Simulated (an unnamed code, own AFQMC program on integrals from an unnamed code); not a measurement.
# AlN (singlet): AFQMC on the coupled-cluster ladder, 6-31G

Aim: compute AlN (singlet) with auxiliary-field quantum Monte Carlo on the same integrals as coupled cluster, and set the energies side by side.

The runs use the unnamed code, Gaussian basis, and an in-house AFQMC program on its integrals; all values are calculated; 6-31G, frozen cores.

To be run: Full CI; PBE (unrestricted); r2SCAN (unrestricted); PBE0 (unrestricted); B3LYP (unrestricted); wB97M-V (unrestricted); B2PLYP (unrestricted); CCSD(T) on RHF; Full CI; CCSDT(Q) on RHF; CCSDTQ on RHF; Phaseless AFQMC, CISD trial on RHF; Phaseless AFQMC, single-determinant trial on RHF; Free-projection AFQMC, CISD trial on RHF; Phaseless AFQMC, CISD trial on RHF; Free-projection AFQMC, single-determinant trial on RHF; UHF; Full CI; Full CI (triplet); CCSDT(Q) on UHF; CCSDTQ on UHF; Phaseless AFQMC, CISD trial on UHF; Phaseless AFQMC, single-determinant trial on UHF; Free-projection AFQMC, CISD trial on UHF.

3 further runs of the same task are left out: 1 for a known fault of the program, 2 that didn't finish.

## (1) The geometry

The geometry is a PBE0/def2-TZVP stationary point (not a proven minimum).

2 atoms, charge 0, spin multiplicity 1.

Atoms are counted from 1 here; the program's logs count them from 0.

Bond lengths: Al1–N2 1.668 Å.

## (2) Full CI

The input, in.yaml:

```yaml
crystal:
  periodic: [false, false, false]
  atoms:
    - {symbol: Al, position_ang: [0.000000, 0.000000, 0.000000]}
    - {symbol: N, position_ang: [0.000000, 0.000000, 1.668087]}
basis:
  gaussian: {orbitals: 6-31G}
correlation: {method: fci, electrons: outside_noble_gas}
```

The run is started by

```bash
$ dft run in.yaml --threads 1 --pin off --events-out ev --progress --plain --max-ram 1843MiB
```

Log (excerpt; [...] marks lines left out):

```text
Functional definition: HF
  name "HF"
  cite "Fock, Z. Phys. 61, 126 (1930) doi:10.1007/BF01340294"
  parent pbe
[...]
455 factors; integrals over basis functions are off by at most 6.1e-8 eV
[...]
mean field -8057.85456589 eV, -296.1206934866 hartree, gradient 3.0e-6 eV, S^2 0.000000; 13 other end points of the search recorded, 0 dependent functions left out; unrestricted orbitals would lower it
[...]
determinant -8057.75836919 eV, -296.1171583228 hartree, with singles and doubles -8061.11288047 eV, -296.2404343385 hartree
determinant -8057.75246974 eV, -296.1169415222 hartree, with singles and doubles -8063.21139776 eV, -296.3175534268 hartree
unrestricted determinant -8059.61456540 eV, -296.1853722754 hartree, S^2 1.2096
6 core orbitals not correlated: weight in the atoms' cores, before any rotation towards them, 1.000 or more for the frozen orbitals, at most 0.000 for the correlated occupied ones
reference -8057.75836919 eV, -296.1171583228 hartree; 4, 4 occupied and 12, 12 virtual orbitals, 455 factors
state -8063.63156632 eV, -296.3329943364 hartree
6 core orbitals not correlated: weight in the atoms' cores, before any rotation towards them, 1.000 or more for the frozen orbitals, at most 0.000 for the correlated occupied ones
state -8063.63401200 eV, -296.3330842137 hartree
Total energy: -8063.63401200 eV, -296.3330842137 hartree
```

Wall time 15 s (1 thread of Arm Neoverse V1, shared host).

From the report: 828,944 determinants, symmetry A1.

## (3) PBE (unrestricted)

in.yaml, as its differences from that of step 2:

```diff
@@ -7,2 +7,4 @@
   gaussian: {orbitals: 6-31G}
-correlation: {method: fci, electrons: outside_noble_gas}
+magnetization: {spin_polarized: true, initial_magnetization: 0}
+hamiltonian: {xc: {name: PBE}}
+output: {orbitals: {seedname: orbitals}}
```

Same command.

Log (excerpt; [...] marks lines left out):

```text
Functional definition: PBE
  name "PBE"
  cite "Perdew, Burke & Ernzerhof, Phys. Rev. Lett. 77, 3865 (1996) doi:10.1103/PhysRevLett.77.3865"
  parent pbe
[...]
271 factors; integrals over basis functions are off by at most 1.1e-4 eV
[...]
mean field -8075.89467901 eV, -296.7836554157 hartree, gradient 5.2e-6 eV, S^2 0.810927; 21 other end points of the search recorded, 0 dependent functions left out
reference -8075.89470964 eV, -296.7836565414 hartree; 10, 10 occupied and 12, 12 virtual orbitals, 271 factors
Total energy: -8075.89470964 eV, -296.7836565414 hartree
```

It took 4.8 s on 1 thread of Arm Neoverse V1, shared host.

From the report: ⟨S²⟩ of the determinant 0.811 (pure singlet: 0.00). The determinant is far from a pure spin state, so its energy mixes those of several spin states (harmless only where they are near-degenerate, as at dissociation).

## (4) r2SCAN (unrestricted)

in.yaml, as its differences from that of step 3:

```diff
@@ -8,3 +8,2 @@
 magnetization: {spin_polarized: true, initial_magnetization: 0}
-hamiltonian: {xc: {name: PBE}}
-output: {orbitals: {seedname: orbitals}}
+hamiltonian: {xc: {name: r2SCAN}}
```

Launched as before.

Log (excerpt; [...] marks lines left out):

```text
Functional definition: r2SCAN
  name "r2SCAN"
  cite "Furness, Kaplan, Ning, Perdew & Sun, J. Phys. Chem. Lett. 11, 8208 (2020) doi:10.1021/acs.jpclett.0c02405"
  cite "Furness, Kaplan, Ning, Perdew & Sun, J. Phys. Chem. Lett. 11, 9248 (2020) doi:10.1021/acs.jpclett.0c03077"
  parent r2scan
[...]
271 factors; integrals over basis functions are off by at most 1.1e-4 eV
[...]
mean field -8079.59323620 eV, -296.9195748853 hartree, gradient 7.5e-6 eV, S^2 0.938631; 21 other end points of the search recorded, 0 dependent functions left out
reference -8079.59324979 eV, -296.9195753847 hartree; 10, 10 occupied and 12, 12 virtual orbitals, 271 factors
Total energy: -8079.59324979 eV, -296.9195753847 hartree
```

It took 12 s on 1 thread of Arm Neoverse V1, shared host.

From the report: ⟨S²⟩ of the determinant 0.939 (pure singlet: 0.00). The determinant is far from a pure spin state, so its energy mixes those of several spin states (harmless only where they are near-degenerate, as at dissociation).

## (5) PBE0 (unrestricted)

in.yaml, as its differences from that of step 4:

```diff
@@ -8,2 +8,3 @@
 magnetization: {spin_polarized: true, initial_magnetization: 0}
-hamiltonian: {xc: {name: r2SCAN}}
+hamiltonian: {xc: {name: PBE0}}
+output: {orbitals: {seedname: orbitals}}
```

Launched as before.

Log (excerpt; [...] marks lines left out):

```text
Functional definition: PBE0
  name "PBE0"
  cite "Adamo & Barone, J. Chem. Phys. 110, 6158 (1999) doi:10.1063/1.478522"
  cite "Perdew, Burke & Ernzerhof, Phys. Rev. Lett. 77, 3865 (1996) doi:10.1103/PhysRevLett.77.3865"
  parent pbe
[...]
271 factors; integrals over basis functions are off by at most 1.1e-4 eV
[...]
mean field -8076.16022009 eV, -296.7934138702 hartree, gradient 4.1e-6 eV, S^2 0.989536; 9 other end points of the search recorded, 0 dependent functions left out
reference -8076.16024330 eV, -296.7934147232 hartree; 10, 10 occupied and 12, 12 virtual orbitals, 271 factors
Total energy: -8076.16024330 eV, -296.7934147232 hartree
```

Wall time 2.6 s (1 thread of Arm Neoverse V1, shared host).

From the report: ⟨S²⟩ of the determinant 0.990 (pure singlet: 0.00). The determinant is far from a pure spin state, so its energy mixes those of several spin states (harmless only where they are near-degenerate, as at dissociation).

## (6) B3LYP (unrestricted)

in.yaml, as its differences from that of step 5:

```diff
@@ -8,3 +8,2 @@
 magnetization: {spin_polarized: true, initial_magnetization: 0}
-hamiltonian: {xc: {name: PBE0}}
-output: {orbitals: {seedname: orbitals}}
+hamiltonian: {xc: {name: B3LYP}}
```

Same command.

Log (excerpt; [...] marks lines left out):

```text
Functional definition: B3LYP
  name "B3LYP"
  cite "Stephens, Devlin, Chabalowski & Frisch, J. Phys. Chem. 98, 11623 (1994) doi:10.1021/j100096a001"
  cite "Becke, Phys. Rev. A 38, 3098 (1988) doi:10.1103/PhysRevA.38.3098"
  cite "Lee, Yang & Parr, Phys. Rev. B 37, 785 (1988) doi:10.1103/PhysRevB.37.785"
  cite "Vosko, Wilk & Nusair, Can. J. Phys. 58, 1200 (1980) doi:10.1139/p80-159"
[...]
271 factors; integrals over basis functions are off by at most 1.1e-4 eV
[...]
mean field -8081.69005323 eV, -296.9966314901 hartree, gradient 8.9e-6 eV, S^2 0.934181; 14 other end points of the search recorded, 0 dependent functions left out
reference -8081.69022755 eV, -296.9966378961 hartree; 10, 10 occupied and 12, 12 virtual orbitals, 271 factors
Total energy: -8081.69022755 eV, -296.9966378961 hartree
```

It took 4.3 s on 1 thread of Arm Neoverse V1, shared host.

From the report: ⟨S²⟩ of the determinant 0.934 (pure singlet: 0.00). The determinant is far from a pure spin state, so its energy mixes those of several spin states (harmless only where they are near-degenerate, as at dissociation).

## (7) wB97M-V (unrestricted)

in.yaml, as its differences from that of step 6:

```diff
@@ -8,2 +8,3 @@
 magnetization: {spin_polarized: true, initial_magnetization: 0}
-hamiltonian: {xc: {name: B3LYP}}
+hamiltonian: {xc: {name: wB97M-V}}
+output: {orbitals: {seedname: orbitals}}
```

Same command.

Log (excerpt; [...] marks lines left out):

```text
Functional definition: wB97M-V
  name "wB97M-V"
  cite "Mardirossian & Head-Gordon, J. Chem. Phys. 144, 214110 (2016) doi:10.1063/1.4952647"
  cite "Becke, J. Chem. Phys. 107, 8554 (1997) doi:10.1063/1.475007"
  cite "Vydrov & Van Voorhis, J. Chem. Phys. 133, 244103 (2010) doi:10.1063/1.3521275"
  # Of w^i u^j: cxij and so on, Table III.
[...]
  gx(w, u) = 1 - cx + cx01*u + cx10*w
[...]
271 factors; integrals over basis functions are off by at most 1.1e-4 eV
108 factors; integrals over basis functions are off by at most 1.8e-6 eV
[...]
mean field -8080.09555830 eV, -296.9380348819 hartree, gradient 4.1e-6 eV, S^2 1.009601; 10 other end points of the search recorded, 0 dependent functions left out
reference -8080.09559298 eV, -296.9380361564 hartree; 10, 10 occupied and 12, 12 virtual orbitals, 271 factors
Total energy: -8080.09559298 eV, -296.9380361564 hartree
```

Wall time 21 s (1 thread of Arm Neoverse V1, shared host).

From the report: ⟨S²⟩ of the determinant 1.010 (pure singlet: 0.00). The determinant is far from a pure spin state, so its energy mixes those of several spin states (harmless only where they are near-degenerate, as at dissociation).

## (8) B2PLYP (unrestricted)

in.yaml, as its differences from that of step 7:

```diff
@@ -8,3 +8,3 @@
 magnetization: {spin_polarized: true, initial_magnetization: 0}
-hamiltonian: {xc: {name: wB97M-V}}
-output: {orbitals: {seedname: orbitals}}
+hamiltonian: {xc: {name: B2PLYP}}
+correlation: {electrons: outside_noble_gas}
```

Launched as before.

Log (excerpt; [...] marks lines left out):

```text
Functional definition: B2PLYP
  name "B2PLYP"
  cite "Grimme, J. Chem. Phys. 124, 034108 (2006) doi:10.1063/1.2148954"
  cite "Becke, Phys. Rev. A 38, 3098 (1988) doi:10.1103/PhysRevA.38.3098"
  cite "Lee, Yang & Parr, Phys. Rev. B 37, 785 (1988) doi:10.1103/PhysRevB.37.785"
[...]
271 factors; integrals over basis functions are off by at most 1.1e-4 eV
[...]
mean field -8074.74847851 eV, -296.7415333241 hartree, gradient 5.4e-9 eV, S^2 1.065266; 12 other end points of the search recorded, 0 dependent functions left out
6 core orbitals not correlated: weight in the atoms' cores, before any rotation towards them, 1.000 or more for the frozen orbitals, at most 0.000 for the correlated occupied ones
reference -8074.74858867 eV, -296.7415373725 hartree; 4, 4 occupied and 12, 12 virtual orbitals, 271 factors
second order -4.09309810 eV of doubles, -0.00000000 eV of singles
Total energy: -8075.85372516 eV, -296.7821503893 hartree
```

It took 8.5 s on 1 thread of Arm Neoverse V1, shared host.

From the report: ⟨S²⟩ of the determinant 1.065 (pure singlet: 0.00). The determinant is far from a pure spin state, so its energy mixes those of several spin states (harmless only where they are near-degenerate, as at dissociation).

## (9) CCSD(T) on RHF

The input, in.yaml:

```yaml
crystal:
  periodic: [false, false, false]
  atoms:
    - {symbol: Al, position_ang: [0.000000, 0.000000, 0.000000]}
    - {symbol: N, position_ang: [0.000000, 0.000000, 1.668087]}
basis:
  gaussian: {orbitals: 6-31G}
magnetization: {spin_polarized: false}
correlation: {method: ccsd_t, electrons: outside_noble_gas, hamiltonian_folder: ham}
```

The command is unchanged.

Log (excerpt; [...] marks lines left out):

```text
Functional definition: HF
  name "HF"
  cite "Fock, Z. Phys. 61, 126 (1930) doi:10.1007/BF01340294"
  parent pbe
[...]
271 factors; integrals over basis functions are off by at most 1.1e-4 eV
[...]
mean field -8057.85440271 eV, -296.1206874898 hartree, gradient 3.6e-6 eV, S^2 0.000000; 13 other end points of the search recorded, 0 dependent functions left out; unrestricted orbitals would lower it
[...]
second order -4.05295170 eV of doubles, -0.00000000 eV of singles
cycle   1  -5.45889287 eV  change    3.9e-5 eV  update   8.0e-3
[...]
cycle  13  -5.44597550 eV  change   -1.9e-6 eV  update   6.4e-7
perturbative correction -0.51807227 eV, -0.0190388047 hartree
WARN: the results are in doubt because among natural orbitals full CI differs from the method by +0.102 eV
Total energy: -8063.71634363 eV, -296.3361098453 hartree
In doubt: among natural orbitals full CI differs from the method by +0.102 eV
```

Run time: 1.4 s. Hardware: 1 thread of Arm Neoverse V1, shared host.

From the report: correlation -5.9640 eV; T1 0.146; largest double amplitude 0.25. Mind the lines of doubt at the end of the log.

This run also writes the integrals to the folder ham.

## (10) Full CI

The input, in.yaml:

```yaml
hamiltonian:
  integrals:
    folder: ../ham
correlation: {method: fci}
```

Launched as before.

Log:

```text
Functional definition: HF
  name "HF"
  cite "Fock, Z. Phys. 61, 126 (1930) doi:10.1007/BF01340294"
  parent pbe
  exchange = exact_x
  correlation = 0
reference -8057.75229586 eV, -296.1169351322 hartree; 4, 4 occupied and 12, 12 virtual orbitals, 271 factors
state -8063.63383903 eV, -296.3330778572 hartree
Total energy: -8063.63383903 eV, -296.3330778572 hartree
```

Run time: 7 s. Hardware: 1 thread of Arm Neoverse V1, shared host.

From the report: 828,944 determinants.

## (11) CCSDT(Q) on RHF

The input, in.yaml:

```yaml
crystal:
  periodic: [false, false, false]
  atoms:
    - {symbol: Al, position_ang: [0.000000, 0.000000, 0.000000]}
    - {symbol: N, position_ang: [0.000000, 0.000000, 1.668087]}
basis:
  gaussian: {orbitals: 6-31G}
magnetization: {spin_polarized: false}
correlation: {method: ccsdt_q, electrons: outside_noble_gas}
```

The command is unchanged.

Log (excerpt; [...] marks lines left out):

```text
Functional definition: HF
  name "HF"
  cite "Fock, Z. Phys. 61, 126 (1930) doi:10.1007/BF01340294"
  parent pbe
[...]
455 factors; integrals over basis functions are off by at most 6.1e-8 eV
[...]
mean field -8057.85456589 eV, -296.1206934866 hartree, gradient 3.0e-6 eV, S^2 0.000000; 13 other end points of the search recorded, 0 dependent functions left out; unrestricted orbitals would lower it
[...]
reference -8057.75246974 eV, -296.1169415222 hartree; 4, 4 occupied and 12, 12 virtual orbitals, 455 factors
second order -4.05295404 eV of doubles, -0.00000000 eV of singles
cycle   1  -4.04890120 eV  change    4.1e-3 eV  update   2.2e-1
[...]
cycle  23  -5.84722621 eV  change    5.8e-7 eV  update   2.9e-7
perturbative correction -0.12536031 eV, -0.0046069062 hartree
Total energy: -8063.72505626 eV, -296.3364300282 hartree
```

Run time: 1.9 s. Hardware: 1 thread of Arm Neoverse V1, shared host.

From the report: correlation -5.9726 eV; T1 0.145; largest double amplitude 0.35.

## (12) CCSDTQ on RHF

in.yaml, as its differences from that of step 11:

```diff
@@ -8,2 +8,2 @@
 magnetization: {spin_polarized: false}
-correlation: {method: ccsdt_q, electrons: outside_noble_gas}
+correlation: {method: ccsdtq, electrons: outside_noble_gas}
```

Launched as before.

Log (excerpt; [...] marks lines left out):

```text
Functional definition: HF
  name "HF"
  cite "Fock, Z. Phys. 61, 126 (1930) doi:10.1007/BF01340294"
  parent pbe
[...]
455 factors; integrals over basis functions are off by at most 6.1e-8 eV
[...]
mean field -8057.85456589 eV, -296.1206934866 hartree, gradient 3.0e-6 eV, S^2 0.000000; 13 other end points of the search recorded, 0 dependent functions left out; unrestricted orbitals would lower it
[...]
6 core orbitals not correlated: weight in the atoms' cores, before any rotation towards them, 1.000 or more for the frozen orbitals, at most 0.000 for the correlated occupied ones
reference -8057.75246974 eV, -296.1169415222 hartree; 4, 4 occupied and 12, 12 virtual orbitals, 455 factors
second order -4.05295404 eV of doubles, -0.00000000 eV of singles
cycle   1  -4.04890078 eV  change    4.1e-3 eV  update   2.2e-1
[...]
cycle  28  -5.87542775 eV  change   -1.2e-7 eV  update   2.0e-7
Total energy: -8063.62789749 eV, -296.3328595094 hartree
```

It took 5.5 s on 1 thread of Arm Neoverse V1, shared host.

From the report: correlation -5.8754 eV; T1 0.143; largest double amplitude 0.35.

(Continued in part 2 of 3.)
